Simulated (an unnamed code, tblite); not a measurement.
# The cluster PtBr₂: spin-state energies by level

Aim: set other spin states of the cluster PtBr₂ against its singlet, on many levels of theory.

Method: as each input shows; program: unnamed code, Gaussian basis.

Levels to be run: triplet, relaxed (GFN1-xTB, GFN2-xTB, PBE0-D4/def2-TZVP, PBE-D4/def2-TZVP, r2SCAN-D4/def2-TZVP, revPBE-D4/def2-TZVP, PBE-QIDH/def2-TZVP, CAM-B3LYP-D4/def2-TZVP, ωB97M-V/def2-TZVP, B3LYP-D4/def2-TZVP, LC-ωPBE(0.10)/def2-TZVP, LC-ωPBE(0.15)/def2-TZVP, LC-ωPBE(0.20)/def2-TZVP, LC-ωPBE(0.30)/def2-TZVP, MP2/def2-TZVP, RPA/def2-TZVP); quintet, relaxed (GFN1-xTB, GFN2-xTB, PBE0-D4/def2-TZVP, PBE-D4/def2-TZVP, r2SCAN-D4/def2-TZVP, revPBE-D4/def2-TZVP, PBE-QIDH/def2-TZVP, CAM-B3LYP-D4/def2-TZVP, ωB97M-V/def2-TZVP, B3LYP-D4/def2-TZVP, LC-ωPBE(0.10)/def2-TZVP, LC-ωPBE(0.15)/def2-TZVP, LC-ωPBE(0.20)/def2-TZVP, LC-ωPBE(0.30)/def2-TZVP, MP2/def2-TZVP, RPA/def2-TZVP); broken-symmetry singlet, at the geometry of the singlet (PBE0-D4/def2-TZVP, PBE-D4/def2-TZVP, r2SCAN-D4/def2-TZVP); the singlet's energies come from earlier runs.

2 further runs of the same task are left out: 2 set aside as unsound or not needed. Runs told in other sessions of the task aren't counted.

### Step 1. The structure

The singlet was relaxed beforehand with B3LYP-D4/def2-TZVP. At that level it is the lowest of the isomers that a small search found.

3 atoms, charge 0, spin multiplicity 1.

Atoms are counted from 1 here; the program's logs count them from 0.

Bond lengths: Pt1–Br2 2.318 Å, Pt1–Br3 2.318 Å. Angles: Br2–Pt1–Br3 112.4°.

Coordinates:

```
atom     x (Å)     y (Å)     z (Å)
 Pt1  -0.00917   0.85655   0.07655
 Br2  -1.78841  -0.38475  -0.74039
 Br3   1.79758  -0.47180   0.66385
```

Pt takes a core potential in the def2 sets. No spin-orbit coupling is included.

### Step 2. Relaxing the triplet

in.yaml reads:

```yaml
crystal:
  periodic: [false, false, false]
  atoms:
    - {symbol: Pt, position_ang: [-0.009166, 0.856546, 0.076553]}
    - {symbol: Br, position_ang: [-1.788414, -0.384745, -0.740393]}
    - {symbol: Br, position_ang: [1.797580, -0.471801, 0.663850]}
basis:
  gaussian: {orbitals: def2-TZVP}
magnetization: {spin_polarized: true, initial_magnetization: 2}
hamiltonian: {xc: {name: B3LYP}, dispersion: d4}
scf: {lower_state_search: "off"}
output: {orbitals: {seedname: orbitals}}
relax: {f_tol: 0.02, max_steps: 100}
```

Command:

```bash
$ dft run in.yaml --threads 4 --pin off --events-out ev --progress --plain --max-ram 3916MiB
```

Standard output (excerpt; [...] marks lines left out):

```text
Functional definition: B3LYP
  name "B3LYP"
  cite "Stephens, Devlin, Chabalowski & Frisch, J. Phys. Chem. 98, 11623 (1994) doi:10.1021/j100096a001"
  cite "Becke, Phys. Rev. A 38, 3098 (1988) doi:10.1103/PhysRevA.38.3098"
  cite "Lee, Yang & Parr, Phys. Rev. B 37, 785 (1988) doi:10.1103/PhysRevB.37.785"
  cite "Vosko, Wilk & Nusair, Can. J. Phys. 58, 1200 (1980) doi:10.1139/p80-159"
[...]
1095 factors; integrals over basis functions are off by at most 2.2e-4 eV
[...]
mean field -143343.59722251 eV, -5267.7800361475 hartree, gradient 7.0e-6 eV, S^2 2.005706; 0 other end points of the search recorded, 0 dependent functions left out
[...]
relax step   8: F+E_penalty+E_count = -143344.53914110 eV  Δ(F+E_penalty+E_count) = -4.396e-5 eV  max|allowed force component| = 2.170e-5 eV/Å  Δτ_max = 0.0016 Å  (24 SCF iters, accepted)
Total energy: -143344.53936064 eV, -5267.8146590852 hartree
Atom 0 at     0.000000    -0.000015     0.000002 Å, force    -0.000000     0.000014     0.000001 eV/Å
Atom 1 at    -2.157248     0.052382    -0.844754 Å, force    -0.000022    -0.000006    -0.000009 eV/Å
Atom 2 at     2.157248    -0.052367     0.844762 Å, force     0.000022    -0.000008     0.000008 eV/Å
Dipole moment:     0.000000    -0.000001    -0.000000 e Å
Checks for a lower state left out: stability, starts, cluster_reference, orbital_swaps, neighbouring_geometries, increment
```

Run time: 30 s. Hardware: 4 threads of Arm Neoverse V1, shared host.

Along the way:

```
step  energy from step 1 (eV)  largest force component (eV/Å)
   1                   0.0000                          0.8458
   2                  -0.2558                          1.0550
   3                  -0.4782                          0.9047
   4                  -0.6459                          0.5237
   5                  -0.7359                          0.1761
   6                  -0.7527                          0.0424
   7                  -0.7528                          0.0252
   8                  -0.7528                          0.0000
```

Distances of close pairs at the start and the end, largest changes first:

```
   bond  before (Å)  after (Å)  change (Å)
Pt1–Br2       2.318      2.317      -0.001
Pt1–Br3       2.318      2.317      -0.001
```

### Step 3. Triplet, first pass, PBE0-D4/def2-SVP

start.molden holds the orbitals of an earlier run on this state, given as this run's starting guess.

in.yaml reads:

```yaml
crystal:
  periodic: [false, false, false]
  atoms:
    - {symbol: Pt, position_ang: [0.000000, -0.000015, 0.000002]}
    - {symbol: Br, position_ang: [-2.157248, 0.052382, -0.844754]}
    - {symbol: Br, position_ang: [2.157248, -0.052367, 0.844762]}
basis:
  gaussian: {orbitals: def2-SVP, initial_orbitals: start.molden}
magnetization: {spin_polarized: true, initial_magnetization: 2}
hamiltonian: {xc: pbe0, dispersion: d4}
output: {orbitals: {seedname: orbitals}}
```

Same command.

Standard output (excerpt; [...] marks lines left out):

```text
Functional definition: PBE0
  name "PBE0"
  cite "Adamo & Barone, J. Chem. Phys. 110, 6158 (1999) doi:10.1063/1.478522"
  cite "Perdew, Burke & Ernzerhof, Phys. Rev. Lett. 77, 3865 (1996) doi:10.1103/PhysRevLett.77.3865"
  parent pbe
[...]
932 factors; integrals over basis functions are off by at most 5.5e-4 eV
[...]
mean field -143307.91108319 eV, -5266.4685947163 hartree, gradient 7.6e-6 eV, S^2 2.007704; 4 other end points of the search recorded, 0 dependent functions left out
reference -143307.91110989 eV, -5266.4685956974 hartree; 45, 43 occupied and 51, 53 virtual orbitals, 932 factors
Total energy: -143307.99701518 eV, -5266.4717526586 hartree
```

Wall time 6 s (4 threads of Arm Neoverse V1, shared host).

From the report: HOMO -8.30 eV, LUMO -5.26 eV (over both spins); ⟨S²⟩ 2.008 (pure: 2.00).

### Step 4. Triplet, GFN1-xTB

Tight binding, by tblite at 300 K electronic temperature and without a spin-polarisation term:

```python
tblite.interface.Calculator('GFN1-xTB', numbers, positions, charge=0, uhf=2).singlepoint()
```

Energy -330.3909 eV.

### Step 5. Triplet, GFN2-xTB

Tight binding, by tblite at 300 K electronic temperature and without a spin-polarisation term:

```python
tblite.interface.Calculator('GFN2-xTB', numbers, positions, charge=0, uhf=2).singlepoint()
```

Energy -346.8828 eV.

### Step 6. Triplet, PBE0-D4/def2-TZVP

Changes to in.yaml since step 3:

```diff
@@ -7,5 +7,6 @@
 basis:
-  gaussian: {orbitals: def2-SVP, initial_orbitals: start.molden}
+  gaussian: {orbitals: def2-TZVP, initial_orbitals: start.molden}
 magnetization: {spin_polarized: true, initial_magnetization: 2}
 hamiltonian: {xc: pbe0, dispersion: d4}
+scf: {omitted_lower_state_checks: [starts]}
 output: {orbitals: {seedname: orbitals}}
```

Launched as before.

Standard output (excerpt; [...] marks lines left out):

```text
Functional definition: PBE0
  name "PBE0"
  cite "Adamo & Barone, J. Chem. Phys. 110, 6158 (1999) doi:10.1063/1.478522"
  cite "Perdew, Burke & Ernzerhof, Phys. Rev. Lett. 77, 3865 (1996) doi:10.1103/PhysRevLett.77.3865"
  parent pbe
[...]
1020 factors; integrals over basis functions are off by at most 9.6e-4 eV
[...]
mean field -143325.26125840 eV, -5267.1062018948 hartree, gradient 1.0e-5 eV, S^2 2.008710; 0 other end points of the search recorded, 0 dependent functions left out
reference -143325.26128337 eV, -5267.1062028124 hartree; 45, 43 occupied and 91, 93 virtual orbitals, 1020 factors
Total energy: -143325.34718866 eV, -5267.1093597736 hartree
Checks for a lower state left out: starts
```

It took 7.5 s on 4 threads of Arm Neoverse V1, shared host.

From the report: HOMO -8.28 eV, LUMO -5.25 eV (over both spins); ⟨S²⟩ 2.009 (pure: 2.00).

### Step 7. Triplet, PBE-D4/def2-TZVP

Changes to in.yaml since step 6:

```diff
@@ -9,3 +9,3 @@
 magnetization: {spin_polarized: true, initial_magnetization: 2}
-hamiltonian: {xc: pbe0, dispersion: d4}
+hamiltonian: {xc: pbe, dispersion: d4}
 scf: {omitted_lower_state_checks: [starts]}
```

Launched as before.

Standard output (excerpt; [...] marks lines left out):

```text
Functional definition: PBE
  name "PBE"
  cite "Perdew, Burke & Ernzerhof, Phys. Rev. Lett. 77, 3865 (1996) doi:10.1103/PhysRevLett.77.3865"
  parent pbe
[...]
1148 factors; their error is unknown
[...]
mean field -143322.20413130 eV, -5266.9938545460 hartree, gradient 1.7e-5 eV, S^2 2.002953; 0 other end points of the search recorded, 0 dependent functions left out
reference -143322.20416467 eV, -5266.9938557726 hartree; 45, 43 occupied and 91, 93 virtual orbitals, 1148 factors
Total energy: -143322.30380214 eV, -5266.9975173820 hartree
Checks for a lower state left out: starts
```

It took 2.6 s on 4 threads of Arm Neoverse V1, shared host.

HOMO -6.72 eV, LUMO -6.01 eV (over both spins); ⟨S²⟩ 2.003 (pure: 2.00).

### Step 8. Triplet, r2SCAN-D4/def2-TZVP

Changes to in.yaml since step 7:

```diff
@@ -9,3 +9,3 @@
 magnetization: {spin_polarized: true, initial_magnetization: 2}
-hamiltonian: {xc: pbe, dispersion: d4}
+hamiltonian: {xc: r2scan, dispersion: d4}
 scf: {omitted_lower_state_checks: [starts]}
```

Same command.

Standard output (excerpt; [...] marks lines left out):

```text
Functional definition: r2SCAN
  name "r2SCAN"
  cite "Furness, Kaplan, Ning, Perdew & Sun, J. Phys. Chem. Lett. 11, 8208 (2020) doi:10.1021/acs.jpclett.0c02405"
  cite "Furness, Kaplan, Ning, Perdew & Sun, J. Phys. Chem. Lett. 11, 9248 (2020) doi:10.1021/acs.jpclett.0c03077"
  parent r2scan
[...]
1148 factors; their error is unknown
[...]
mean field -143342.54935221 eV, -5267.7415276240 hartree, gradient 2.2e-6 eV, S^2 2.006352; 0 other end points of the search recorded, 0 dependent functions left out
reference -143342.54936467 eV, -5267.7415280819 hartree; 45, 43 occupied and 91, 93 virtual orbitals, 1148 factors
Total energy: -143342.56944210 eV, -5267.7422659139 hartree
Checks for a lower state left out: starts
```

It took 11 s on 4 threads of Arm Neoverse V1, shared host.

HOMO -7.16 eV, LUMO -5.98 eV (over both spins); ⟨S²⟩ 2.006 (pure: 2.00).

### Step 9. Triplet, revPBE-D4/def2-TZVP

Changes to in.yaml since step 8:

```diff
@@ -9,3 +9,3 @@
 magnetization: {spin_polarized: true, initial_magnetization: 2}
-hamiltonian: {xc: r2scan, dispersion: d4}
+hamiltonian: {xc: {name: revPBE}, dispersion: d4}
 scf: {omitted_lower_state_checks: [starts]}
```

The command is unchanged.

Standard output (excerpt; [...] marks lines left out):

```text
Functional definition: revPBE
  name "revPBE"
  cite "Zhang & Yang, Phys. Rev. Lett. 80, 890 (1998) doi:10.1103/PhysRevLett.80.890"
  cite "Perdew, Burke & Ernzerhof, Phys. Rev. Lett. 77, 3865 (1996) doi:10.1103/PhysRevLett.77.3865"
[...]
1148 factors; their error is unknown
[...]
mean field -143332.25644342 eV, -5267.3632702029 hartree, gradient 1.7e-5 eV, S^2 2.003191; 0 other end points of the search recorded, 0 dependent functions left out
reference -143332.25648494 eV, -5267.3632717285 hartree; 45, 43 occupied and 91, 93 virtual orbitals, 1148 factors
Total energy: -143332.45207771 eV, -5267.3704596305 hartree
Checks for a lower state left out: starts
```

Run time: 2.7 s. Hardware: 4 threads of Arm Neoverse V1, shared host.

HOMO -6.66 eV, LUMO -5.93 eV (over both spins); ⟨S²⟩ 2.003 (pure: 2.00).

### Step 10. Triplet, PBE-QIDH/def2-TZVP

Changes to in.yaml since step 9:

```diff
@@ -9,4 +9,3 @@
 magnetization: {spin_polarized: true, initial_magnetization: 2}
-hamiltonian: {xc: {name: revPBE}, dispersion: d4}
+hamiltonian: {xc: {name: PBE-QIDH}}
 scf: {omitted_lower_state_checks: [starts]}
-output: {orbitals: {seedname: orbitals}}
```

Launched as before.

Standard output (excerpt; [...] marks lines left out):

```text
Functional definition: PBE-QIDH
  name "PBE-QIDH"
  cite "Brémond, Sancho-García, Pérez-Jiménez & Adamo, J. Chem. Phys. 141, 031101 (2014) doi:10.1063/1.4890314"
  cite "Perdew, Burke & Ernzerhof, Phys. Rev. Lett. 77, 3865 (1996) doi:10.1103/PhysRevLett.77.3865"
[...]
1020 factors; integrals over basis functions are off by at most 9.6e-4 eV
[...]
mean field -143293.44961447 eV, -5265.9371455430 hartree, gradient 3.0e-6 eV, S^2 2.020833; 0 other end points of the search recorded, 0 dependent functions left out
18 core orbitals not correlated: weight in the atoms' cores, before any rotation towards them, 1.000 or more for the frozen orbitals, at most 0.000 for the correlated occupied ones
reference -143293.44962474 eV, -5265.9371459206 hartree; 27, 25 occupied and 91, 93 virtual orbitals, 1020 factors
second order -29.33297519 eV of doubles, -0.00000000 eV of singles
Total energy: -143303.22728314 eV, -5266.2964682391 hartree
Checks for a lower state left out: starts
```

Run time: 11 s. Hardware: 4 threads of Arm Neoverse V1, shared host.

Report: ⟨S²⟩ 2.021 (pure: 2.00).

### Step 11. Triplet, CAM-B3LYP-D4/def2-TZVP

Changes to in.yaml since step 10:

```diff
@@ -9,3 +9,4 @@
 magnetization: {spin_polarized: true, initial_magnetization: 2}
-hamiltonian: {xc: {name: PBE-QIDH}}
+hamiltonian: {xc: {name: CAM-B3LYP}, dispersion: d4}
 scf: {omitted_lower_state_checks: [starts]}
+output: {orbitals: {seedname: orbitals}}
```

Same command.

Standard output (excerpt; [...] marks lines left out):

```text
Functional definition: CAM-B3LYP
  name "CAM-B3LYP"
  cite "Yanai, Tew & Handy, Chem. Phys. Lett. 393, 51 (2004) doi:10.1016/j.cplett.2004.06.011"
  cite "Iikura, Tsuneda, Yanai & Hirao, J. Chem. Phys. 115, 3540 (2001) doi:10.1063/1.1383587"
  cite "Becke, Phys. Rev. A 38, 3098 (1988) doi:10.1103/PhysRevA.38.3098"
  cite "Lee, Yang & Parr, Phys. Rev. B 37, 785 (1988) doi:10.1103/PhysRevB.37.785"
[...]
1020 factors; integrals over basis functions are off by at most 9.6e-4 eV
197 factors; integrals over basis functions are off by at most 1.1e-4 eV
[...]
mean field -143346.96561038 eV, -5267.9038221184 hartree, gradient 1.7e-5 eV, S^2 2.011066; 0 other end points of the search recorded, 0 dependent functions left out
reference -143346.96571731 eV, -5267.9038260479 hartree; 45, 43 occupied and 91, 93 virtual orbitals, 1020 factors
Total energy: -143347.05811846 eV, -5267.9072217275 hartree
Checks for a lower state left out: starts
```

Run time: 8 s. Hardware: 4 threads of Arm Neoverse V1, shared host; peak memory 0.55 GiB.

From the report: HOMO -9.71 eV, LUMO -4.24 eV (over both spins); ⟨S²⟩ 2.011 (pure: 2.00).

### Step 12. Triplet, ωB97M-V/def2-TZVP

Changes to in.yaml since step 11:

```diff
@@ -9,3 +9,3 @@
 magnetization: {spin_polarized: true, initial_magnetization: 2}
-hamiltonian: {xc: {name: CAM-B3LYP}, dispersion: d4}
+hamiltonian: {xc: {name: wB97M-V}}
 scf: {omitted_lower_state_checks: [starts]}
```

The command is unchanged.

Standard output (excerpt; [...] marks lines left out):

```text
Functional definition: wB97M-V
  name "wB97M-V"
  cite "Mardirossian & Head-Gordon, J. Chem. Phys. 144, 214110 (2016) doi:10.1063/1.4952647"
  cite "Becke, J. Chem. Phys. 107, 8554 (1997) doi:10.1063/1.475007"
  cite "Vydrov & Van Voorhis, J. Chem. Phys. 133, 244103 (2010) doi:10.1063/1.3521275"
  # Of w^i u^j: cxij and so on, Table III.
[...]
  gx(w, u) = 1 - cx + cx01*u + cx10*w
[...]
1020 factors; integrals over basis functions are off by at most 9.6e-4 eV
176 factors; integrals over basis functions are off by at most 7.0e-5 eV
[...]
mean field -143331.07952848 eV, -5267.3200193765 hartree, gradient 5.0e-6 eV, S^2 2.011014; 0 other end points of the search recorded, 0 dependent functions left out
reference -143331.07956690 eV, -5267.3200207885 hartree; 45, 43 occupied and 91, 93 virtual orbitals, 1020 factors
Total energy: -143331.07956690 eV, -5267.3200207885 hartree
Checks for a lower state left out: starts
```

Wall time 28 s (4 threads of Arm Neoverse V1, shared host); peak memory 0.75 GiB.

From the report: HOMO -10.57 eV, LUMO -3.31 eV (over both spins); ⟨S²⟩ 2.011 (pure: 2.00).

### Step 13. Triplet, B3LYP-D4/def2-TZVP

Changes to in.yaml since step 12:

```diff
@@ -9,3 +9,3 @@
 magnetization: {spin_polarized: true, initial_magnetization: 2}
-hamiltonian: {xc: {name: wB97M-V}}
+hamiltonian: {xc: {name: B3LYP}, dispersion: d4}
 scf: {omitted_lower_state_checks: [starts]}
```

The command is unchanged.

Standard output (excerpt; [...] marks lines left out):

```text
Functional definition: B3LYP
  name "B3LYP"
  cite "Stephens, Devlin, Chabalowski & Frisch, J. Phys. Chem. 98, 11623 (1994) doi:10.1021/j100096a001"
  cite "Becke, Phys. Rev. A 38, 3098 (1988) doi:10.1103/PhysRevA.38.3098"
  cite "Lee, Yang & Parr, Phys. Rev. B 37, 785 (1988) doi:10.1103/PhysRevB.37.785"
  cite "Vosko, Wilk & Nusair, Can. J. Phys. 58, 1200 (1980) doi:10.1139/p80-159"
[...]
1020 factors; integrals over basis functions are off by at most 9.6e-4 eV
[...]
mean field -143344.37280155 eV, -5267.8085381514 hartree, gradient 2.9e-6 eV, S^2 2.006810; 0 other end points of the search recorded, 0 dependent functions left out
reference -143344.37302109 eV, -5267.8085462194 hartree; 45, 43 occupied and 91, 93 virtual orbitals, 1020 factors
Total energy: -143344.53934747 eV, -5267.8146586011 hartree
Checks for a lower state left out: starts
```

Run time: 6.5 s. Hardware: 4 threads of Arm Neoverse V1, shared host.

HOMO -8.00 eV, LUMO -5.45 eV (over both spins); ⟨S²⟩ 2.007 (pure: 2.00).

### Step 14. Triplet, LC-ωPBE(0.10)/def2-TZVP

Changes to in.yaml since step 13:

```diff
@@ -9,3 +9,3 @@
 magnetization: {spin_polarized: true, initial_magnetization: 2}
-hamiltonian: {xc: {name: B3LYP}, dispersion: d4}
+hamiltonian: {xc: {name: LC-wPBE, parameters: {omega: 0.1/bohr}}}
 scf: {omitted_lower_state_checks: [starts]}
```

Launched as before.

Standard output (excerpt; [...] marks lines left out):

```text
Functional definition: LC-wPBE
  name "LC-wPBE"
  cite "Vydrov & Scuseria, J. Chem. Phys. 125, 234109 (2006) doi:10.1063/1.2409292"
  cite "Heyd & Scuseria, J. Chem. Phys. 120, 7274 (2004) doi:10.1063/1.1668634"
  cite "Ernzerhof & Perdew, J. Chem. Phys. 109, 3313 (1998) doi:10.1063/1.476928"
  cite "Perdew, Burke & Ernzerhof, Phys. Rev. Lett. 77, 3865 (1996) doi:10.1103/PhysRevLett.77.3865"
  parent pbe
[...]
  with omega = 0.1/bohr from the input
[...]
1148 factors; their error is unknown
60 factors; integrals over basis functions are off by at most 2.5e-6 eV
[...]
mean field -143321.16033914 eV, -5266.9554958917 hartree, gradient 2.7e-6 eV, S^2 2.003641; 0 other end points of the search recorded, 0 dependent functions left out
reference -143321.16033923 eV, -5266.9554958950 hartree; 45, 43 occupied and 91, 93 virtual orbitals, 1148 factors
Total energy: -143321.16033923 eV, -5266.9554958950 hartree
Checks for a lower state left out: starts
```

Run time: 12 s. Hardware: 4 threads of Arm Neoverse V1, shared host.

Report: HOMO -8.28 eV, LUMO -4.67 eV (over both spins); ⟨S²⟩ 2.004 (pure: 2.00).

### Step 15. Triplet, LC-ωPBE(0.15)/def2-TZVP

Changes to in.yaml since step 14:

```diff
@@ -9,3 +9,3 @@
 magnetization: {spin_polarized: true, initial_magnetization: 2}
-hamiltonian: {xc: {name: LC-wPBE, parameters: {omega: 0.1/bohr}}}
+hamiltonian: {xc: {name: LC-wPBE, parameters: {omega: 0.15/bohr}}}
 scf: {omitted_lower_state_checks: [starts]}
```

The command is unchanged.

Standard output (excerpt; [...] marks lines left out):

```text
Functional definition: LC-wPBE
  name "LC-wPBE"
  cite "Vydrov & Scuseria, J. Chem. Phys. 125, 234109 (2006) doi:10.1063/1.2409292"
  cite "Heyd & Scuseria, J. Chem. Phys. 120, 7274 (2004) doi:10.1063/1.1668634"
  cite "Ernzerhof & Perdew, J. Chem. Phys. 109, 3313 (1998) doi:10.1063/1.476928"
  cite "Perdew, Burke & Ernzerhof, Phys. Rev. Lett. 77, 3865 (1996) doi:10.1103/PhysRevLett.77.3865"
  parent pbe
[...]
  with omega = 0.15/bohr from the input
[...]
1148 factors; their error is unknown
76 factors; integrals over basis functions are off by at most 2.8e-5 eV
[...]
mean field -143321.32119316 eV, -5266.9614071679 hartree, gradient 9.6e-6 eV, S^2 2.005079; 0 other end points of the search recorded, 0 dependent functions left out
reference -143321.32119320 eV, -5266.9614071693 hartree; 45, 43 occupied and 91, 93 virtual orbitals, 1148 factors
Total energy: -143321.32119320 eV, -5266.9614071693 hartree
Checks for a lower state left out: starts
```

It took 8.5 s on 4 threads of Arm Neoverse V1, shared host.

HOMO -8.98 eV, LUMO -4.22 eV (over both spins); ⟨S²⟩ 2.005 (pure: 2.00).

### Step 16. Triplet, LC-ωPBE(0.20)/def2-TZVP

Changes to in.yaml since step 15:

```diff
@@ -9,3 +9,3 @@
 magnetization: {spin_polarized: true, initial_magnetization: 2}
-hamiltonian: {xc: {name: LC-wPBE, parameters: {omega: 0.15/bohr}}}
+hamiltonian: {xc: {name: LC-wPBE, parameters: {omega: 0.2/bohr}}}
 scf: {omitted_lower_state_checks: [starts]}
```

Launched as before.

Standard output (excerpt; [...] marks lines left out):

```text
Functional definition: LC-wPBE
  name "LC-wPBE"
  cite "Vydrov & Scuseria, J. Chem. Phys. 125, 234109 (2006) doi:10.1063/1.2409292"
  cite "Heyd & Scuseria, J. Chem. Phys. 120, 7274 (2004) doi:10.1063/1.1668634"
  cite "Ernzerhof & Perdew, J. Chem. Phys. 109, 3313 (1998) doi:10.1063/1.476928"
  cite "Perdew, Burke & Ernzerhof, Phys. Rev. Lett. 77, 3865 (1996) doi:10.1103/PhysRevLett.77.3865"
  parent pbe
[...]
  with omega = 0.2/bohr from the input
[...]
1148 factors; their error is unknown
102 factors; integrals over basis functions are off by at most 4.3e-5 eV
[...]
mean field -143321.48140348 eV, -5266.9672947886 hartree, gradient 2.1e-6 eV, S^2 2.007195; 0 other end points of the search recorded, 0 dependent functions left out
reference -143321.48140350 eV, -5266.9672947893 hartree; 45, 43 occupied and 91, 93 virtual orbitals, 1148 factors
Total energy: -143321.48140350 eV, -5266.9672947893 hartree
Checks for a lower state left out: starts
```

Run time: 9 s. Hardware: 4 threads of Arm Neoverse V1, shared host.

HOMO -9.58 eV, LUMO -3.91 eV (over both spins); ⟨S²⟩ 2.007 (pure: 2.00).

(Part 1 of 3 ends here.)
